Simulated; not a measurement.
# Si2P+ (triplet): correlated methods under varied settings

Aim: run Si2P+ (triplet) at one geometry under a spread of methods and options, and see what each costs and gives.

Computed with an electronic-structure code, Gaussian basis. Level: the settings change from run to run.

25 further runs of the same task are left out: 2 for a known fault of the program, 11 that didn't finish, 12 set aside as unsound or not needed.

## Step 1: The geometry

The geometry is a PBE0/def2-TZVP stationary point (not a proven minimum) of the parent state, kept for this charge and spin.

3 atoms, charge 1, spin multiplicity 3.

Atoms are counted from 1 here; the program's logs count them from 0.

Bond lengths: Si1–P2 2.159 Å, P2–Si3 2.159 Å. Angles: Si1–P2–Si3 180.0°.

## Step 2: BCCD(T) on UHF/cc-pVDZ

Input file in.yaml:

```yaml
crystal:
  periodic: [false, false, false]
  atoms:
    - {symbol: Si, position_ang: [0.000000, 0.000000, 2.159500]}
    - {symbol: P, position_ang: [0.000000, 0.000000, 0.000000]}
    - {symbol: Si, position_ang: [0.000000, 0.000000, -2.159500]}
basis:
  gaussian: {orbitals: cc-pVDZ}
total_charge: 1
magnetization: {spin_polarized: true, initial_magnetization: 2}
correlation: {method: bccd_t, electrons: valence}
scf: {omitted_lower_state_checks: [cluster_reference]}
```

Command:

```sh
> dft run in.yaml --threads 1 --pin off --events-out ev --progress --plain --max-ram 2393MiB
```

The log of the run (excerpt; [...] marks lines left out):

```text
Functional definition: HF
  name "HF"
  cite "Fock, Z. Phys. 61, 126 (1930) doi:10.1007/BF01340294"
  parent pbe
[...]
562 factors; integrals over basis functions are off by at most 7.8e-4 eV
[...]
mean field -24986.24689347 eV, -918.2276370485 hartree, gradient 2.4e-6 eV, S^2 2.034698; 19 other end points of the search recorded, 0 dependent functions left out
15 core orbitals not correlated: weight in the atoms' cores, before any rotation towards them, 1.000 or more for the frozen orbitals, at most 0.000 for the correlated occupied ones
reference -24986.24689347 eV, -918.2276370485 hartree; 7, 5 occupied and 32, 34 virtual orbitals, 562 factors
second order -5.96634626 eV of doubles, -0.00000000 eV of singles
cycle   1  -6.72996256 eV  change   -7.6e-1 eV  update   1.1e-1
[...]
cycle  20  -7.13631331 eV  change    4.4e-6 eV  update   5.2e-6
perturbative correction -0.44559035 eV, -0.0163751434 hartree
Total energy: -24993.82879713 eV, -918.5062668688 hartree
Checks for a lower state left out: cluster_reference
```

Run time: 7 s. Hardware: 1 thread of Arm Neoverse V2, shared host.

From the report: ⟨S²⟩ of the determinant 2.035 (pure triplet: 2.00); correlation -7.5819 eV; largest double amplitude 0.09.

## Step 3: MP2 on ROHF/cc-pVDZ

Input file in.yaml:

```yaml
crystal:
  periodic: [false, false, false]
  atoms:
    - {symbol: Si, position_ang: [0.000000, 0.000000, 2.159500]}
    - {symbol: P, position_ang: [0.000000, 0.000000, 0.000000]}
    - {symbol: Si, position_ang: [0.000000, 0.000000, -2.159500]}
basis:
  gaussian: {orbitals: cc-pVDZ}
total_charge: 1
magnetization: {spin_polarized: false, initial_magnetization: 2}
correlation: {method: mp2, electrons: outside_noble_gas}
scf: {lower_state_search: off}
output: {forces: true}
```

The command is unchanged.

The log of the run (excerpt; [...] marks lines left out):

```text
Functional definition: HF
  name "HF"
  cite "Fock, Z. Phys. 61, 126 (1930) doi:10.1007/BF01340294"
  parent pbe
[...]
562 factors; integrals over basis functions are off by at most 7.8e-4 eV
[...]
mean field -24986.08323184 eV, -918.2216225945 hartree, gradient 7.1e-7 eV, S^2 2.000000; 3 other end points of the search recorded, 0 dependent functions left out
15 core orbitals not correlated: weight in the atoms' cores, before any rotation towards them, 1.000 or more for the frozen orbitals, at most 0.000 for the correlated occupied ones
reference -24986.08323184 eV, -918.2216225945 hartree; 7, 5 occupied and 32, 34 virtual orbitals, 562 factors
second order -6.07798601 eV of doubles, -0.08996772 eV of singles
[...]
Total energy: -24992.25118558 eV, -918.4482907136 hartree
Atom 0 at     0.000000     0.000000     2.159500 Å, force     0.000000    -0.000000     0.870262 eV/Å
Atom 1 at     0.000000     0.000000     0.000000 Å, force    -0.000000    -0.000000     0.000000 eV/Å
Atom 2 at     0.000000     0.000000    -2.159500 Å, force    -0.000000     0.000000    -0.870262 eV/Å
Dipole moment:    -0.000000     0.000000    -0.000000 e Å
Checks for a lower state left out: starts, cluster_reference, orbital_swaps, neighbouring_geometries, increment
```

Run time: 1.8 s. Hardware: 1 thread of Arm Neoverse V2, shared host.

## Step 4: CASSCF(2,4)/6-31G

Input file in.yaml:

```yaml
crystal:
  periodic: [false, false, false]
  atoms:
    - {symbol: Si, position_ang: [0.000000, 0.000000, 2.159500]}
    - {symbol: P, position_ang: [0.000000, 0.000000, 0.000000]}
    - {symbol: Si, position_ang: [0.000000, 0.000000, -2.159500]}
basis:
  gaussian: {orbitals: 6-31G}
total_charge: 1
magnetization: {spin_polarized: false, initial_magnetization: 2}
correlation: {active_space: {window: {electrons: 2, orbitals: 4}, states: [{multiplicity: 3, weights: [1, 0.5]}], root: 1}}
output: {forces: true}
```

Launched as before.

The log of the run (excerpt; [...] marks lines left out):

```text
Functional definition: HF
  name "HF"
  cite "Fock, Z. Phys. 61, 126 (1930) doi:10.1007/BF01340294"
  parent pbe
[...]
751 factors; integrals over basis functions are off by at most 4.5e-8 eV
[...]
mean field -24983.00459811 eV, -918.1084848917 hartree, gradient 3.0e-6 eV, S^2 2.000000; 21 other end points of the search recorded, 0 dependent functions left out
reference -24983.00459811 eV, -918.1084848917 hartree; 22, 20 occupied and 17, 19 virtual orbitals, 751 factors
state -24982.96568973 eV, -918.1070550351 hartree
state -24982.78049795 eV, -918.1002493627 hartree
[...]
WARN: the results are in doubt because the forces break the atoms' symmetry
Total energy: -24982.78049795 eV, -918.1002493627 hartree
Atom 0 at     0.000000     0.000000     2.159500 Å, force    -0.000000    -0.000000     4.887091 eV/Å
Atom 1 at     0.000000     0.000000     0.000000 Å, force     0.000000     0.000000    -5.285620 eV/Å
Atom 2 at     0.000000     0.000000    -2.159500 Å, force    -0.000000    -0.000000     0.398529 eV/Å
Dipole moment:     0.000000     0.000000    -0.944512 e Å
In doubt: the forces break the atoms' symmetry
```

Wall time 7.5 s (1 thread of Arm Neoverse V2, shared host).

From the report: 16 determinants; active occupations (of the averaged states) 0.99, 0.68, 0.32, 0.01. Mind the lines of doubt at the end of the log.

## Step 5: CCSDT(Q) on UHF/STO-3G

Input file in.yaml:

```yaml
crystal:
  periodic: [false, false, false]
  atoms:
    - {symbol: Si, position_ang: [0.000000, 0.000000, 2.159500]}
    - {symbol: P, position_ang: [0.000000, 0.000000, 0.000000]}
    - {symbol: Si, position_ang: [0.000000, 0.000000, -2.159500]}
basis:
  gaussian: {orbitals: STO-3G, point_charges: [{charge: -0.50, position_ang: [4.706, 0.412, 0.150]}]}
total_charge: 1
magnetization: {spin_polarized: true, initial_magnetization: 2}
correlation: {method: ccsdt_q, electrons: outside_noble_gas}
accuracy: high
output: {forces: true}
```

Same command.

The log of the run (excerpt; [...] marks lines left out):

```text
Functional definition: HF
  name "HF"
  cite "Fock, Z. Phys. 61, 126 (1930) doi:10.1007/BF01340294"
  parent pbe
[...]
475 factors; integrals over basis functions are off by at most 7.7e-9 eV
[...]
mean field -24704.74541657 eV, -907.8826485810 hartree, gradient 7.7e-8 eV, S^2 2.465047; 37 other end points of the search recorded, 0 dependent functions left out
determinant -24704.74541657 eV, -907.8826485810 hartree, with singles and doubles -24707.92292149 eV, -907.9994197330 hartree
determinant -24704.67081755 eV, -907.8799071177 hartree, with singles and doubles -24707.84915111 eV, -907.9967087215 hartree
determinant -24704.60687544 eV, -907.8775572885 hartree, with singles and doubles -24707.49739347 eV, -907.9837818669 hartree
determinant -24704.60495822 eV, -907.8774868320 hartree, with singles and doubles -24707.49378398 eV, -907.9836492204 hartree
[...]
15 core orbitals not correlated: weight in the atoms' cores, before any rotation towards them, 0.999 or more for the frozen orbitals, at most 0.000 for the correlated occupied ones
reference -24704.74541657 eV, -907.8826485810 hartree; 7, 5 occupied and 5, 7 virtual orbitals, 475 factors
second order -1.77785365 eV of doubles, -0.00000000 eV of singles
cycle   1  -2.25749137 eV  change   -4.8e-1 eV  update   1.1e-1
[...]
cycle  60  -3.34363217 eV  change   -1.1e-9 eV  update   1.4e-9
perturbative correction -0.00939081 eV, -0.0003451059 hartree
[...]
Total energy: -24708.09843955 eV, -908.0058699028 hartree
Atom 0 at     0.000000     0.000000     2.159500 Å, force     0.112887     0.009883     0.286151 eV/Å
Atom 1 at     0.000000     0.000000     0.000000 Å, force     0.074728     0.006542    -0.000364 eV/Å
Atom 2 at     0.000000     0.000000    -2.159500 Å, force     0.104427     0.009142    -0.280361 eV/Å
Dipole moment:     0.055184     0.004831     0.006689 e Å
```

Run time: 17 s. Hardware: 1 thread of Arm Neoverse V2, shared host.

From the report: ⟨S²⟩ of the determinant 2.465 (pure triplet: 2.00); correlation -3.3530 eV; T1 0.074; largest double amplitude 0.29.

## Step 6: CCSDT on ROHF/STO-3G

Input file in.yaml:

```yaml
crystal:
  periodic: [false, false, false]
  atoms:
    - {symbol: Si, position_ang: [0.000000, 0.000000, 2.159500]}
    - {symbol: P, position_ang: [0.000000, 0.000000, 0.000000]}
    - {symbol: Si, position_ang: [0.000000, 0.000000, -2.159500]}
basis:
  gaussian: {orbitals: STO-3G, point_charges: [{charge: 1.00, position_ang: [4.779, 0.140, 0.622]}]}
total_charge: 1
magnetization: {spin_polarized: false, initial_magnetization: 2}
correlation: {method: ccsdt, electrons: all}
output: {forces: true}
```

The command is unchanged.

The log of the run (excerpt; [...] marks lines left out):

```text
Functional definition: HF
  name "HF"
  cite "Fock, Z. Phys. 61, 126 (1930) doi:10.1007/BF01340294"
  parent pbe
[...]
459 factors; integrals over basis functions are off by at most 2.8e-8 eV
[...]
mean field -24699.94821910 eV, -907.7063548257 hartree, gradient 2.8e-6 eV, S^2 2.000000; 40 other end points of the search recorded, 0 dependent functions left out
[...]
determinant -24699.94821910 eV, -907.7063548257 hartree, with singles and doubles -24703.59777496 eV, -907.8404735299 hartree
determinant -24699.92550854 eV, -907.7055202279 hartree, with singles and doubles -24703.57825351 eV, -907.8397561298 hartree
determinant -24699.90945849 eV, -907.7049303995 hartree, with singles and doubles -24703.71295283 eV, -907.8447062383 hartree
determinant -24699.85157800 eV, -907.7028033309 hartree, with singles and doubles -24703.71987038 eV, -907.8449604538 hartree
[...]
determinant -24699.65185624 eV, -907.6954636914 hartree, with singles and doubles -24703.79738645 eV, -907.8478091167 hartree
determinant -24699.51060174 eV, -907.6902726843 hartree, with singles and doubles -24703.66253525 eV, -907.8428534265 hartree
reference -24699.65185624 eV, -907.6954636914 hartree; 22, 20 occupied and 5, 7 virtual orbitals, 459 factors
second order -3.11776364 eV of doubles, -0.17557839 eV of singles
cycle   1  -3.42472549 eV  change   -7.3e-1 eV  update   1.2e-1
[...]
cycle  30  -4.38329009 eV  change    7.1e-7 eV  update   2.5e-6
WARN: these amplitudes may be one of several solutions (largest doubles amplitude 0.26, level shift 3.43 eV)
[...]
Total energy: -24704.03514633 eV, -907.8565466310 hartree
Atom 0 at     0.000000     0.000000     2.159500 Å, force    -0.218924    -0.006413     0.451197 eV/Å
Atom 1 at     0.000000     0.000000     0.000000 Å, force    -0.057337    -0.001680    -0.038509 eV/Å
Atom 2 at     0.000000     0.000000    -2.159500 Å, force    -0.187201    -0.005484    -0.458674 eV/Å
Dipole moment:    -0.091734    -0.002687    -0.056468 e Å
```

Wall time 89 s (1 thread of Arm Neoverse V2, shared host); peak memory 0.8 GiB.

From the report: correlation -4.3833 eV; T1 0.018; largest double amplitude 0.26. The report flags that the cluster equations may have other roots.

## Step 7: The runs in one table

 † marks a result that the program doubts.

| level | correlated | functions | energy (eV) | time |
| --- | --- | --- | --- | --- |
| BCCD(T) on UHF/cc-pVDZ | valence | 54 | -24993.8288 | 7 s |
| MP2 on ROHF/cc-pVDZ | outside noble gas | 54 | -24992.2512 | 1.8 s |
| CASSCF(2,4)/6-31G (excited root 1 of an average) † |  | 39 | -24982.7805 | 7.5 s |
| CCSDT(Q) on UHF/STO-3G (beside a point charge) | outside noble gas | 27 | -24708.0984 | 17 s |
| CCSDT on ROHF/STO-3G (beside a point charge) † | all | 27 | -24704.0351 | 89 s |

## Step 8: What came out

| quantity | value |
| --- | --- |
| runs | 5 |
| quickest | MP2 on ROHF/cc-pVDZ, 1.8 s |
| slowest | CCSDT on ROHF/STO-3G (beside a point charge) †, 89 s |

In words: Total energies in different bases, with other cores or another treatment of relativity can't be set against each other. CCSDT on ROHF/STO-3G (beside a point charge) † took 49 times as long as MP2 on ROHF/cc-pVDZ; the jobs differ in more than the method.
